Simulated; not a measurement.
# BSiH2 (quartet): PBE, BLYP, r2SCAN, B97M-V, PBE0, B3LYP over vertical spin and charge gaps, def2-QZVPP

Aim: run BSiH2 (quartet) with these functionals over vertical spin and charge gaps, and hold them against the top wave-function level at the same points.

Program: an electronic-structure code, Gaussian basis. Level of theory: def2-QZVPP, all electrons in the functionals. These are calculated values, not measurements.

Plan: PBE, BLYP, r2SCAN, B97M-V, PBE0, B3LYP, at charge 0, quartet; charge 0, doublet; charge 0, sextet; charge 1, triplet; charge 1, quintet.

## Step 1: The system

The geometry is a PBE0/def2-TZVP stationary point (not a proven minimum).

4 atoms, charge 0, spin multiplicity 4.

Atoms are counted from 1 here; the program's logs count them from 0.

Bond lengths: Si1–B2 1.993 Å, B2–H3 1.191 Å, B2–H4 1.191 Å. Angles: Si1–B2–H3 115.4°, Si1–B2–H4 115.4°, H3–B2–H4 129.2°.

No dispersion term is added; B97M-V holds VV10 nonlocal correlation. B3LYP takes the VWN-RPA correlation.

The geometry shown and the zero of energy belong to the point charge 0, quartet. The yardstick, UCCSD(T), and other wave-function levels (R restricted, U unrestricted, valence and pair active spaces) come from earlier runs.

## Step 2: PBE, charge 0, quartet

Contents of in.yaml:

```yaml
crystal:
  periodic: [false, false, false]
  atoms:
    - {symbol: Si, position_ang: [0.000000, 0.000000, 0.649966]}
    - {symbol: B, position_ang: [0.000000, 0.000000, -1.342837]}
    - {symbol: H, position_ang: [0.000000, -1.075954, -1.853888]}
    - {symbol: H, position_ang: [0.000000, 1.075954, -1.853888]}
basis:
  gaussian: {orbitals: "def2-QZVPP.json"}
magnetization: {spin_polarized: true, initial_magnetization: 3}
hamiltonian: {xc: {name: PBE}}
output: {orbitals: {seedname: orbitals}}
```

Started as:

```console
$ dft run in.yaml --threads 2 --pin off --events-out ev --progress --plain --max-ram 24576MiB --backend cuda --devices 0, --max-vram 18GiB
```

Output (excerpt; [...] marks lines left out):

```text
Functional definition: PBE
  name "PBE"
  cite "Perdew, Burke & Ernzerhof, Phys. Rev. Lett. 77, 3865 (1996) doi:10.1103/PhysRevLett.77.3865"
  parent pbe
[...]
678 factors; their error is unknown
[...]
mean field -8577.45631249 eV, -315.2157054752 hartree, gradient 8.9e-6 eV, S^2 3.751747; 3 other end points of the search recorded, 0 dependent functions left out
reference -8577.45635838 eV, -315.2157071619 hartree; 12, 9 occupied and 175, 178 virtual orbitals, 678 factors
Total energy: -8577.45635838 eV, -315.2157071619 hartree
```

Wall time 2.9 s (1 × H100 (card shared with other runs) with 2 threads of AMD EPYC 7R13, shared host); peak host memory 0.78 GiB.

From the report: ⟨S²⟩ of the determinant 3.752 (pure quartet: 3.75).

## Step 3: PBE, charge 0, doublet

Edit in.yaml of step 2 so:

```diff
@@ -9,3 +9,3 @@
   gaussian: {orbitals: "def2-QZVPP.json"}
-magnetization: {spin_polarized: true, initial_magnetization: 3}
+magnetization: {spin_polarized: true, initial_magnetization: 1}
 hamiltonian: {xc: {name: PBE}}
```

Launched as before.

Output (excerpt; [...] marks lines left out):

```text
Functional definition: PBE
  name "PBE"
  cite "Perdew, Burke & Ernzerhof, Phys. Rev. Lett. 77, 3865 (1996) doi:10.1103/PhysRevLett.77.3865"
  parent pbe
[...]
678 factors; their error is unknown
[...]
mean field -8578.49483446 eV, -315.2538704539 hartree, gradient 1.4e-5 eV, S^2 0.754309; 14 other end points of the search recorded, 0 dependent functions left out
reference -8578.49487764 eV, -315.2538720407 hartree; 11, 10 occupied and 176, 177 virtual orbitals, 678 factors
Total energy: -8578.49487764 eV, -315.2538720407 hartree
```

Wall time 11 s (1 × H100 (card shared with other runs) with 2 threads of AMD EPYC 7R13, shared host); peak host memory 0.79 GiB.

From the report: ⟨S²⟩ of the determinant 0.754 (pure doublet: 0.75).

From charge 0, quartet: -1.039 eV.

## Step 4: PBE, charge 0, sextet

Edit in.yaml of step 3 so:

```diff
@@ -9,3 +9,3 @@
   gaussian: {orbitals: "def2-QZVPP.json"}
-magnetization: {spin_polarized: true, initial_magnetization: 1}
+magnetization: {spin_polarized: true, initial_magnetization: 5}
 hamiltonian: {xc: {name: PBE}}
```

The command is unchanged.

Output (excerpt; [...] marks lines left out):

```text
Functional definition: PBE
  name "PBE"
  cite "Perdew, Burke & Ernzerhof, Phys. Rev. Lett. 77, 3865 (1996) doi:10.1103/PhysRevLett.77.3865"
  parent pbe
[...]
678 factors; their error is unknown
[...]
mean field -8571.12592933 eV, -314.9830681852 hartree, gradient 1.9e-5 eV, S^2 8.753972; 7 other end points of the search recorded, 0 dependent functions left out
reference -8571.12597647 eV, -314.9830699174 hartree; 13, 8 occupied and 174, 179 virtual orbitals, 678 factors
Total energy: -8571.12597647 eV, -314.9830699174 hartree
```

It took 8 s on 1 × H100 (card shared with other runs) with 2 threads of AMD EPYC 7R13, shared host; peak host memory 0.79 GiB.

From the report: ⟨S²⟩ of the determinant 8.754 (pure sextet: 8.75).

From charge 0, quartet: +6.330 eV.

## Step 5: PBE, charge 1, triplet

Edit in.yaml of step 4 so:

```diff
@@ -9,3 +9,4 @@
   gaussian: {orbitals: "def2-QZVPP.json"}
-magnetization: {spin_polarized: true, initial_magnetization: 5}
+total_charge: 1
+magnetization: {spin_polarized: true, initial_magnetization: 2}
 hamiltonian: {xc: {name: PBE}}
```

The command is unchanged.

Output (excerpt; [...] marks lines left out):

```text
Functional definition: PBE
  name "PBE"
  cite "Perdew, Burke & Ernzerhof, Phys. Rev. Lett. 77, 3865 (1996) doi:10.1103/PhysRevLett.77.3865"
  parent pbe
[...]
678 factors; their error is unknown
[...]
mean field -8569.74947372 eV, -314.9324843744 hartree, gradient 2.7e-5 eV, S^2 2.004229; 3 other end points of the search recorded, 0 dependent functions left out
reference -8569.74951935 eV, -314.9324860514 hartree; 11, 9 occupied and 176, 178 virtual orbitals, 678 factors
Total energy: -8569.74951935 eV, -314.9324860514 hartree
```

Run time: 7 s. Hardware: 1 × H100 (card shared with other runs) with 2 threads of AMD EPYC 7R13, shared host; peak host memory 0.78 GiB.

From the report: ⟨S²⟩ of the determinant 2.004 (pure triplet: 2.00).

From charge 0, quartet: +7.707 eV.

## Step 6: PBE, charge 1, quintet

Edit in.yaml of step 5 so:

```diff
@@ -10,3 +10,3 @@
 total_charge: 1
-magnetization: {spin_polarized: true, initial_magnetization: 2}
+magnetization: {spin_polarized: true, initial_magnetization: 4}
 hamiltonian: {xc: {name: PBE}}
```

Same command.

Output (excerpt; [...] marks lines left out):

```text
Functional definition: PBE
  name "PBE"
  cite "Perdew, Burke & Ernzerhof, Phys. Rev. Lett. 77, 3865 (1996) doi:10.1103/PhysRevLett.77.3865"
  parent pbe
[...]
678 factors; their error is unknown
[...]
mean field -8564.92466425 eV, -314.7551758968 hartree, gradient 1.7e-6 eV, S^2 6.003711; 9 other end points of the search recorded, 0 dependent functions left out
reference -8564.92471398 eV, -314.7551777242 hartree; 12, 8 occupied and 175, 179 virtual orbitals, 678 factors
Total energy: -8564.92471398 eV, -314.7551777242 hartree
```

Run time: 9 s. Hardware: 1 × H100 (card shared with other runs) with 2 threads of AMD EPYC 7R13, shared host; peak host memory 0.8 GiB.

From the report: ⟨S²⟩ of the determinant 6.004 (pure quintet: 6.00).

From charge 0, quartet: +12.532 eV.

## Step 7: BLYP, charge 0, quartet

Edit in.yaml of step 6 so:

```diff
@@ -9,5 +9,3 @@
   gaussian: {orbitals: "def2-QZVPP.json"}
-total_charge: 1
-magnetization: {spin_polarized: true, initial_magnetization: 4}
-hamiltonian: {xc: {name: PBE}}
-output: {orbitals: {seedname: orbitals}}
+magnetization: {spin_polarized: true, initial_magnetization: 3}
+hamiltonian: {xc: {name: BLYP}}
```

The command is unchanged.

Output (excerpt; [...] marks lines left out):

```text
Functional definition: BLYP
  name "BLYP"
  cite "Becke, Phys. Rev. A 38, 3098 (1988) doi:10.1103/PhysRevA.38.3098"
  cite "Lee, Yang & Parr, Phys. Rev. B 37, 785 (1988) doi:10.1103/PhysRevB.37.785"
[...]
678 factors; their error is unknown
[...]
mean field -8582.34341634 eV, -315.3953032292 hartree, gradient 4.5e-5 eV, S^2 3.751584; 3 other end points of the search recorded, 0 dependent functions left out
reference -8582.34370968 eV, -315.3953140093 hartree; 12, 9 occupied and 175, 178 virtual orbitals, 678 factors
Total energy: -8582.34370968 eV, -315.3953140093 hartree
```

Wall time 2.7 s (1 × H100 (card shared with other runs) with 2 threads of AMD EPYC 7R13, shared host); peak host memory 0.78 GiB.

From the report: ⟨S²⟩ of the determinant 3.752 (pure quartet: 3.75).

## Step 8: BLYP, charge 0, doublet

Edit in.yaml of step 7 so:

```diff
@@ -9,3 +9,3 @@
   gaussian: {orbitals: "def2-QZVPP.json"}
-magnetization: {spin_polarized: true, initial_magnetization: 3}
+magnetization: {spin_polarized: true, initial_magnetization: 1}
 hamiltonian: {xc: {name: BLYP}}
```

Same command.

Output (excerpt; [...] marks lines left out):

```text
Functional definition: BLYP
  name "BLYP"
  cite "Becke, Phys. Rev. A 38, 3098 (1988) doi:10.1103/PhysRevA.38.3098"
  cite "Lee, Yang & Parr, Phys. Rev. B 37, 785 (1988) doi:10.1103/PhysRevB.37.785"
[...]
678 factors; their error is unknown
[...]
mean field -8583.58419470 eV, -315.4409009929 hartree, gradient 3.7e-5 eV, S^2 0.752958; 14 other end points of the search recorded, 0 dependent functions left out
reference -8583.58449053 eV, -315.4409118646 hartree; 11, 10 occupied and 176, 177 virtual orbitals, 678 factors
Total energy: -8583.58449053 eV, -315.4409118646 hartree
```

It took 11 s on 1 × H100 (card shared with other runs) with 2 threads of AMD EPYC 7R13, shared host; peak host memory 0.8 GiB.

From the report: ⟨S²⟩ of the determinant 0.753 (pure doublet: 0.75).

From charge 0, quartet: -1.241 eV.

## Step 9: BLYP, charge 0, sextet

Edit in.yaml of step 8 so:

```diff
@@ -9,3 +9,3 @@
   gaussian: {orbitals: "def2-QZVPP.json"}
-magnetization: {spin_polarized: true, initial_magnetization: 1}
+magnetization: {spin_polarized: true, initial_magnetization: 5}
 hamiltonian: {xc: {name: BLYP}}
```

Launched as before.

Output (excerpt; [...] marks lines left out):

```text
Functional definition: BLYP
  name "BLYP"
  cite "Becke, Phys. Rev. A 38, 3098 (1988) doi:10.1103/PhysRevA.38.3098"
  cite "Lee, Yang & Parr, Phys. Rev. B 37, 785 (1988) doi:10.1103/PhysRevB.37.785"
[...]
678 factors; their error is unknown
[...]
mean field -8575.69633385 eV, -315.1510274533 hartree, gradient 1.7e-5 eV, S^2 8.752891; 11 other end points of the search recorded, 0 dependent functions left out
reference -8575.69662636 eV, -315.1510382029 hartree; 13, 8 occupied and 174, 179 virtual orbitals, 678 factors
Total energy: -8575.69662636 eV, -315.1510382029 hartree
```

Run time: 8.5 s. Hardware: 1 × H100 (card shared with other runs) with 2 threads of AMD EPYC 7R13, shared host; peak host memory 0.79 GiB.

From the report: ⟨S²⟩ of the determinant 8.753 (pure sextet: 8.75).

From charge 0, quartet: +6.647 eV.

## Step 10: BLYP, charge 1, triplet

Edit in.yaml of step 9 so:

```diff
@@ -9,3 +9,4 @@
   gaussian: {orbitals: "def2-QZVPP.json"}
-magnetization: {spin_polarized: true, initial_magnetization: 5}
+total_charge: 1
+magnetization: {spin_polarized: true, initial_magnetization: 2}
 hamiltonian: {xc: {name: BLYP}}
```

Same command.

Output (excerpt; [...] marks lines left out):

```text
Functional definition: BLYP
  name "BLYP"
  cite "Becke, Phys. Rev. A 38, 3098 (1988) doi:10.1103/PhysRevA.38.3098"
  cite "Lee, Yang & Parr, Phys. Rev. B 37, 785 (1988) doi:10.1103/PhysRevB.37.785"
[...]
678 factors; their error is unknown
[...]
mean field -8574.92170351 eV, -315.1225603134 hartree, gradient 2.3e-5 eV, S^2 2.003124; 3 other end points of the search recorded, 0 dependent functions left out
reference -8574.92199616 eV, -315.1225710679 hartree; 11, 9 occupied and 176, 178 virtual orbitals, 678 factors
Total energy: -8574.92199616 eV, -315.1225710679 hartree
```

It took 7.5 s on 1 × H100 (card shared with other runs) with 2 threads of AMD EPYC 7R13, shared host; peak host memory 0.78 GiB.

From the report: ⟨S²⟩ of the determinant 2.003 (pure triplet: 2.00).

From charge 0, quartet: +7.422 eV.

## Step 11: BLYP, charge 1, quintet

Edit in.yaml of step 10 so:

```diff
@@ -10,3 +10,3 @@
 total_charge: 1
-magnetization: {spin_polarized: true, initial_magnetization: 2}
+magnetization: {spin_polarized: true, initial_magnetization: 4}
 hamiltonian: {xc: {name: BLYP}}
```

Same command.

Output (excerpt; [...] marks lines left out):

```text
Functional definition: BLYP
  name "BLYP"
  cite "Becke, Phys. Rev. A 38, 3098 (1988) doi:10.1103/PhysRevA.38.3098"
  cite "Lee, Yang & Parr, Phys. Rev. B 37, 785 (1988) doi:10.1103/PhysRevB.37.785"
[...]
678 factors; their error is unknown
[...]
mean field -8569.86209291 eV, -314.9366230534 hartree, gradient 1.5e-6 eV, S^2 6.003822; 9 other end points of the search recorded, 0 dependent functions left out
reference -8569.86238719 eV, -314.9366338680 hartree; 12, 8 occupied and 175, 179 virtual orbitals, 678 factors
Total energy: -8569.86238719 eV, -314.9366338680 hartree
```

Wall time 12 s (1 × H100 (card shared with other runs) with 2 threads of AMD EPYC 7R13, shared host); peak host memory 0.79 GiB.

From the report: ⟨S²⟩ of the determinant 6.004 (pure quintet: 6.00).

From charge 0, quartet: +12.481 eV.

## Step 12: r2SCAN, charge 0, quartet

Edit in.yaml of step 11 so:

```diff
@@ -9,4 +9,3 @@
   gaussian: {orbitals: "def2-QZVPP.json"}
-total_charge: 1
-magnetization: {spin_polarized: true, initial_magnetization: 4}
-hamiltonian: {xc: {name: BLYP}}
+magnetization: {spin_polarized: true, initial_magnetization: 3}
+hamiltonian: {xc: {name: r2SCAN}}
```

Launched as before.

Output (excerpt; [...] marks lines left out):

```text
Functional definition: r2SCAN
  name "r2SCAN"
  cite "Furness, Kaplan, Ning, Perdew & Sun, J. Phys. Chem. Lett. 11, 8208 (2020) doi:10.1021/acs.jpclett.0c02405"
  cite "Furness, Kaplan, Ning, Perdew & Sun, J. Phys. Chem. Lett. 11, 9248 (2020) doi:10.1021/acs.jpclett.0c03077"
  parent r2scan
[...]
678 factors; their error is unknown
[...]
mean field -8581.48762718 eV, -315.3638535578 hartree, gradient 2.5e-5 eV, S^2 3.752794; 0 other end points of the search recorded, 0 dependent functions left out
reference -8581.48764626 eV, -315.3638542587 hartree; 12, 9 occupied and 175, 178 virtual orbitals, 678 factors
Total energy: -8581.48764626 eV, -315.3638542587 hartree
```

It took 1.8 s on 1 × H100 (card shared with other runs) with 2 threads of AMD EPYC 7R13, shared host; peak host memory 0.81 GiB.

From the report: ⟨S²⟩ of the determinant 3.753 (pure quartet: 3.75).

## Step 13: r2SCAN, charge 0, doublet

Edit in.yaml of step 12 so:

```diff
@@ -9,3 +9,3 @@
   gaussian: {orbitals: "def2-QZVPP.json"}
-magnetization: {spin_polarized: true, initial_magnetization: 3}
+magnetization: {spin_polarized: true, initial_magnetization: 1}
 hamiltonian: {xc: {name: r2SCAN}}
```

Same command.

Output (excerpt; [...] marks lines left out):

```text
Functional definition: r2SCAN
  name "r2SCAN"
  cite "Furness, Kaplan, Ning, Perdew & Sun, J. Phys. Chem. Lett. 11, 8208 (2020) doi:10.1021/acs.jpclett.0c02405"
  cite "Furness, Kaplan, Ning, Perdew & Sun, J. Phys. Chem. Lett. 11, 9248 (2020) doi:10.1021/acs.jpclett.0c03077"
  parent r2scan
[...]
678 factors; their error is unknown
[...]
mean field -8582.39624823 eV, -315.3972447654 hartree, gradient 3.5e-6 eV, S^2 0.758570; 8 other end points of the search recorded, 0 dependent functions left out
reference -8582.39626683 eV, -315.3972454488 hartree; 11, 10 occupied and 176, 177 virtual orbitals, 678 factors
Total energy: -8582.39626683 eV, -315.3972454488 hartree
```

Run time: 8 s. Hardware: 1 × H100 (card shared with other runs) with 2 threads of AMD EPYC 7R13, shared host; peak host memory 0.82 GiB.

From the report: ⟨S²⟩ of the determinant 0.759 (pure doublet: 0.75).

From charge 0, quartet: -0.909 eV.

## Step 14: r2SCAN, charge 0, sextet

Edit in.yaml of step 13 so:

```diff
@@ -9,3 +9,3 @@
   gaussian: {orbitals: "def2-QZVPP.json"}
-magnetization: {spin_polarized: true, initial_magnetization: 1}
+magnetization: {spin_polarized: true, initial_magnetization: 5}
 hamiltonian: {xc: {name: r2SCAN}}
```

Launched as before.

Output (excerpt; [...] marks lines left out):

```text
Functional definition: r2SCAN
  name "r2SCAN"
  cite "Furness, Kaplan, Ning, Perdew & Sun, J. Phys. Chem. Lett. 11, 8208 (2020) doi:10.1021/acs.jpclett.0c02405"
  cite "Furness, Kaplan, Ning, Perdew & Sun, J. Phys. Chem. Lett. 11, 9248 (2020) doi:10.1021/acs.jpclett.0c03077"
  parent r2scan
[...]
678 factors; their error is unknown
[...]
mean field -8575.52715353 eV, -315.1448101911 hartree, gradient 4.0e-5 eV, S^2 8.759397; 5 other end points of the search recorded, 0 dependent functions left out
reference -8575.52717348 eV, -315.1448109244 hartree; 13, 8 occupied and 174, 179 virtual orbitals, 678 factors
Total energy: -8575.52717348 eV, -315.1448109244 hartree
```

Run time: 8 s. Hardware: 1 × H100 (card shared with other runs) with 2 threads of AMD EPYC 7R13, shared host; peak host memory 0.8 GiB.

From the report: ⟨S²⟩ of the determinant 8.759 (pure sextet: 8.75).

From charge 0, quartet: +5.960 eV.

## Step 15: r2SCAN, charge 1, triplet

Edit in.yaml of step 14 so:

```diff
@@ -9,3 +9,4 @@
   gaussian: {orbitals: "def2-QZVPP.json"}
-magnetization: {spin_polarized: true, initial_magnetization: 5}
+total_charge: 1
+magnetization: {spin_polarized: true, initial_magnetization: 2}
 hamiltonian: {xc: {name: r2SCAN}}
```

Launched as before.

Output (excerpt; [...] marks lines left out):

```text
Functional definition: r2SCAN
  name "r2SCAN"
  cite "Furness, Kaplan, Ning, Perdew & Sun, J. Phys. Chem. Lett. 11, 8208 (2020) doi:10.1021/acs.jpclett.0c02405"
  cite "Furness, Kaplan, Ning, Perdew & Sun, J. Phys. Chem. Lett. 11, 9248 (2020) doi:10.1021/acs.jpclett.0c03077"
  parent r2scan
[...]
678 factors; their error is unknown
[...]
mean field -8573.67682286 eV, -315.0768117931 hartree, gradient 8.0e-5 eV, S^2 2.008997; 4 other end points of the search recorded, 0 dependent functions left out
reference -8573.67683978 eV, -315.0768124148 hartree; 11, 9 occupied and 176, 178 virtual orbitals, 678 factors
Total energy: -8573.67683978 eV, -315.0768124148 hartree
```

Run time: 8.5 s. Hardware: 1 × H100 (card shared with other runs) with 2 threads of AMD EPYC 7R13, shared host; peak host memory 0.8 GiB.

From the report: ⟨S²⟩ of the determinant 2.009 (pure triplet: 2.00).

From charge 0, quartet: +7.811 eV.

## Step 16: r2SCAN, charge 1, quintet

Edit in.yaml of step 15 so:

```diff
@@ -10,3 +10,3 @@
 total_charge: 1
-magnetization: {spin_polarized: true, initial_magnetization: 2}
+magnetization: {spin_polarized: true, initial_magnetization: 4}
 hamiltonian: {xc: {name: r2SCAN}}
```

Launched as before.

Output (excerpt; [...] marks lines left out):

```text
Functional definition: r2SCAN
  name "r2SCAN"
  cite "Furness, Kaplan, Ning, Perdew & Sun, J. Phys. Chem. Lett. 11, 8208 (2020) doi:10.1021/acs.jpclett.0c02405"
  cite "Furness, Kaplan, Ning, Perdew & Sun, J. Phys. Chem. Lett. 11, 9248 (2020) doi:10.1021/acs.jpclett.0c03077"
  parent r2scan
[...]
678 factors; their error is unknown
[...]
mean field -8569.03404120 eV, -314.9061927143 hartree, gradient 4.7e-5 eV, S^2 6.006142; 3 other end points of the search recorded, 0 dependent functions left out
reference -8569.03405900 eV, -314.9061933684 hartree; 12, 8 occupied and 175, 179 virtual orbitals, 678 factors
Total energy: -8569.03405900 eV, -314.9061933684 hartree
```

Wall time 8 s (1 × H100 (card shared with other runs) with 2 threads of AMD EPYC 7R13, shared host); peak host memory 0.81 GiB.

From the report: ⟨S²⟩ of the determinant 6.006 (pure quintet: 6.00).

From charge 0, quartet: +12.454 eV.

## Step 17: B97M-V, charge 0, quartet

Edit in.yaml of step 16 so:

```diff
@@ -9,4 +9,3 @@
   gaussian: {orbitals: "def2-QZVPP.json"}
-total_charge: 1
-magnetization: {spin_polarized: true, initial_magnetization: 4}
-hamiltonian: {xc: {name: r2SCAN}}
+magnetization: {spin_polarized: true, initial_magnetization: 3}
+hamiltonian: {xc: {name: B97M-V}}
```

Launched as before.

Output (excerpt; [...] marks lines left out):

```text
Functional definition: B97M-V
  name "B97M-V"
  cite "Mardirossian & Head-Gordon, J. Chem. Phys. 142, 074111 (2015) doi:10.1063/1.4907719"
  cite "Becke, J. Chem. Phys. 107, 8554 (1997) doi:10.1063/1.475007"
  cite "Vydrov & Van Voorhis, J. Chem. Phys. 133, 244103 (2010) doi:10.1063/1.3521275"
  # Of w^i u^j: cxij and so on, Table III.
[...]
  gx(w, u) = cx00 + cx01*u + cx02*u^2 + (cx10 + cx11*u)*w
[...]
  gos(w, u) = cos00 + cos01*u + cos03*u^3 + cos10*w + cos32*w^3*u^2
[...]
      + integral(e_c_pw_mod_opposite_spin*gos(b97_w_opposite, b97_u_opposite)) + vv10(b, c)
678 factors; their error is unknown
[...]
mean field -8580.90087342 eV, -315.3422907547 hartree, gradient 3.7e-5 eV, S^2 3.753945; 3 other end points of the search recorded, 0 dependent functions left out
reference -8580.90093902 eV, -315.3422931655 hartree; 12, 9 occupied and 175, 178 virtual orbitals, 678 factors
Total energy: -8580.90093902 eV, -315.3422931655 hartree
```

Wall time 3.2 s (1 × H100 (card shared with other runs) with 2 threads of AMD EPYC 7R13, shared host); peak host memory 0.85 GiB.

From the report: ⟨S²⟩ of the determinant 3.754 (pure quartet: 3.75).

## Step 18: B97M-V, charge 0, doublet

Edit in.yaml of step 17 so:

```diff
@@ -9,3 +9,3 @@
   gaussian: {orbitals: "def2-QZVPP.json"}
-magnetization: {spin_polarized: true, initial_magnetization: 3}
+magnetization: {spin_polarized: true, initial_magnetization: 1}
 hamiltonian: {xc: {name: B97M-V}}
```

The command is unchanged.

Output (excerpt; [...] marks lines left out):

```text
Functional definition: B97M-V
  name "B97M-V"
  cite "Mardirossian & Head-Gordon, J. Chem. Phys. 142, 074111 (2015) doi:10.1063/1.4907719"
  cite "Becke, J. Chem. Phys. 107, 8554 (1997) doi:10.1063/1.475007"
  cite "Vydrov & Van Voorhis, J. Chem. Phys. 133, 244103 (2010) doi:10.1063/1.3521275"
  # Of w^i u^j: cxij and so on, Table III.
[...]
  gx(w, u) = cx00 + cx01*u + cx02*u^2 + (cx10 + cx11*u)*w
[...]
  gos(w, u) = cos00 + cos01*u + cos03*u^3 + cos10*w + cos32*w^3*u^2
[...]
      + integral(e_c_pw_mod_opposite_spin*gos(b97_w_opposite, b97_u_opposite)) + vv10(b, c)
678 factors; their error is unknown
[...]
mean field -8582.10730960 eV, -315.3866264665 hartree, gradient 4.0e-5 eV, S^2 0.754564; 5 other end points of the search recorded, 0 dependent functions left out
reference -8582.10737213 eV, -315.3866287644 hartree; 11, 10 occupied and 176, 177 virtual orbitals, 678 factors
Total energy: -8582.10737213 eV, -315.3866287644 hartree
```

Wall time 6.5 s (1 × H100 (card shared with other runs) with 2 threads of AMD EPYC 7R13, shared host); peak host memory 0.86 GiB.

From the report: ⟨S²⟩ of the determinant 0.755 (pure doublet: 0.75).

From charge 0, quartet: -1.206 eV.

[end of part 1 of 2]
